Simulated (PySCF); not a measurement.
**AlH (SMILES [AlH]) at PBE0/def2-TZVPPD**

Aim: the energy change on altering one bond length of AlH at PBE0/def2-TZVPPD, from 2 runs. 

The calculation is run with PySCF 2.14.0.

5 further runs of the same task are left out: 1 that didn't finish, 4 set aside as unsound or not needed. Runs told in other sessions of the task aren't counted.

## (1) The molecule

The species is AlH (2 atoms), meant as a singlet with charge 0. As SMILES, `[AlH]`. The shape comes from GFN2-xTB, which is rough for such elements, and wasn't checked as a minimum.

Bond lengths: Al1–H2 1.613 Å.

## (2) A single-point energy at PBE0/def2-TZVPPD

File run.py:

```python
from pyscf import gto, dft

mol = gto.Mole()
mol.atom = 'Al 0.000000 0.000000 0.000000; H 0.000000 0.000000 1.613470'
mol.basis = 'def2-tzvppd'
mol.verbose = 3
mol.max_memory = 1860
mol.build()

mf = dft.RKS(mol, xc='pbe0')
mf.conv_tol = 1e-10
mf.grids.level = 5
mf.kernel()
if not mf.converged:
    mf = mf.newton().run(mf.mo_coeff, mf.mo_occ)

e_final = mf.e_tot
print('E(%s) = %.9f' % ('PBE0', e_final))
```

Run with:

```console
OMP_NUM_THREADS=1 python run.py
```

What it wrote:

```text
converged SCF energy = -242.859674181153
E(PBE0) = -242.859674181
```

It took 2.3 s on 1 thread of Arm Neoverse V2, shared host; peak memory 0.29 GiB.

## (3) The distorted shape at the same level

File start.xyz:

```xyz
2

Al     0.000000     0.000000    -0.806730
H      0.000000     0.000000     1.613470
```

File job.py:

```python
from pyscf import gto, dft

system = gto.Mole()
system.atom = 'start.xyz'
system.max_memory = 1860
system.spin = 0
system.basis = 'def2-tzvppd'
system.verbose = 4
system.build()

mf = dft.RKS(system, xc='pbe0')
mf.grids.level = 5
mf.conv_tol = 1e-10
mf.kernel()
if not mf.converged:
    mf = mf.newton().run(mf.mo_coeff, mf.mo_occ)

e_final = mf.e_tot
print('Final energy', e_final)
```

Run with:

```console
OMP_NUM_THREADS=1 python job.py
```

What it wrote:

```text
PySCF version 2.14.0

[INPUT] num. atoms = 2
[INPUT] num. electrons = 14
[INPUT] charge = 0
[INPUT] spin (= nelec alpha-beta = 2S) = 0
[INPUT] symmetry False subgroup None
[INPUT] Mole.unit = angstrom
[INPUT] Symbol           X                Y                Z      unit          X                Y                Z       unit  Magmom
[INPUT]  1 Al     0.000000000000   0.000000000000  -0.806730000000 AA    0.000000000000   0.000000000000  -1.524498756470 Bohr   0.0
[INPUT]  2 H      0.000000000000   0.000000000000   1.613470000000 AA    0.000000000000   0.000000000000   3.049016410202 Bohr   0.0

nuclear repulsion = 2.84245258324105
number of shells = 23
number of NR pGTOs = 88
number of NR cGTOs = 65
basis = def2-tzvppd
ecp = {}

******** <class 'pyscf.dft.rks.RKS'> ********
method = RKS
initial guess = minao
damping factor = 0
level_shift factor = 0
DIIS = <class 'pyscf.scf.diis.CDIIS'>
diis_start_cycle = 1
diis_space = 8
diis_damp = 0
SCF conv_tol = 1e-10
SCF conv_tol_grad = None
SCF max_cycles = 50
direct_scf = True
direct_scf_tol = 1e-13
XC library pyscf.dft.libxc version 7.0.0
    S. Lehtola, C. Steigemann, M. J.T. Oliveira, and M. A.L. Marques.,  SoftwareX 7, 1–5 (2018)
XC functionals = pbe0
radial grids:
    Treutler-Ahlrichs [JCP 102, 346 (1995); DOI:10.1063/1.469408] (M4) radial grids

becke partition: Becke, JCP 88, 2547 (1988); DOI:10.1063/1.454033
pruning grids: <function nwchem_prune>
grids dens level: 5
symmetrized grids: False
atomic radii adjust function: <function treutler_atomic_radii_adjust>
small_rho_cutoff = 0
Set gradient conv threshold to 1e-05
Initial guess from minao.
tot grids = 66592
init E= -242.64528988145
  HOMO = -0.206612116980866  LUMO = -0.0691106631088288  gap/eV = 3.74161
cycle= 1 E= -242.78099632101  delta_E= -0.136  |g|= 0.228  |ddm|= 0.701
  HOMO = -0.167057907823414  LUMO = -0.111245342546517  gap/eV = 1.51874
cycle= 2 E= -242.759009029104  delta_E= 0.022  |g|= 0.273  |ddm|= 0.825
  HOMO = -0.206566002211318  LUMO = -0.0805033504939383  gap/eV = 3.43034
cycle= 3 E= -242.816338725712  delta_E= -0.0573  |g|= 0.0131  |ddm|= 0.474
  HOMO = -0.208379260316853  LUMO = -0.0824376550063442  gap/eV = 3.42705
cycle= 4 E= -242.816487806337  delta_E= -0.000149  |g|= 0.00563  |ddm|= 0.0404
  HOMO = -0.208953105886346  LUMO = -0.0822215560193284  gap/eV = 3.44854
cycle= 5 E= -242.816496187972  delta_E= -8.38e-06  |g|= 0.000603  |ddm|= 0.00526
  HOMO = -0.208732580683554  LUMO = -0.0820118213010921  gap/eV = 3.44825
cycle= 6 E= -242.816496353827  delta_E= -1.66e-07  |g|= 0.000162  |ddm|= 0.00097
  HOMO = -0.208765709001705  LUMO = -0.0820111055207205  gap/eV = 3.44917
cycle= 7 E= -242.81649636436  delta_E= -1.05e-08  |g|= 2.36e-05  |ddm|= 0.000212
  HOMO = -0.20876512078982  LUMO = -0.0820163779447878  gap/eV = 3.44901
cycle= 8 E= -242.816496364637  delta_E= -2.78e-10  |g|= 2.59e-06  |ddm|= 4.62e-05
  HOMO = -0.208764106741979  LUMO = -0.0820161352466937  gap/eV = 3.44899
cycle= 9 E= -242.816496364642  delta_E= -4.66e-12  |g|= 2.55e-07  |ddm|= 6.53e-06
  HOMO = -0.208764219060557  LUMO = -0.0820162649783968  gap/eV = 3.44899
Extra cycle  E= -242.816496364643  delta_E= -1.42e-12  |g|= 1.5e-07  |ddm|= 6.76e-07
converged SCF energy = -242.816496364643
Final energy -242.81649636464348
```

Wall time 2.4 s (1 thread of Arm Neoverse V2, shared host); peak memory 0.29 GiB.

## (4) Outcome

Level: PBE0/def2-TZVPPD.

| quantity | value |
| --- | --- |
| first shape: total energy | -242.85967 Eh |
| first shape: dipole moment | 0.09 D |
| first shape: HOMO energy | -5.80 eV |
| first shape: LUMO energy | -1.78 eV |
| first shape: HOMO–LUMO gap | 4.02 eV |
| distorted shape: total energy | -242.81650 Eh |
| distorted shape: dipole moment | 3.20 D |
| distorted shape: HOMO energy | -5.68 eV |
| distorted shape: LUMO energy | -2.23 eV |
| distorted shape: HOMO–LUMO gap | 3.45 eV |
| energy change with the Al1–H2 bond stretched from 1.613 to 2.420 Å | 1.175 eV |

What this shows: One bond (distorted shape) is far stretched, which a spin-restricted single reference describes badly; a broken-symmetry solution may lie lower. With the Al1–H2 bond stretched from 1.613 to 2.420 Å the energy rises by 1.17 eV (113 kJ/mol). The first shape isn't relaxed at this level, so the change isn't measured from a minimum. A restricted reference can't describe the breaking bond well at this length.
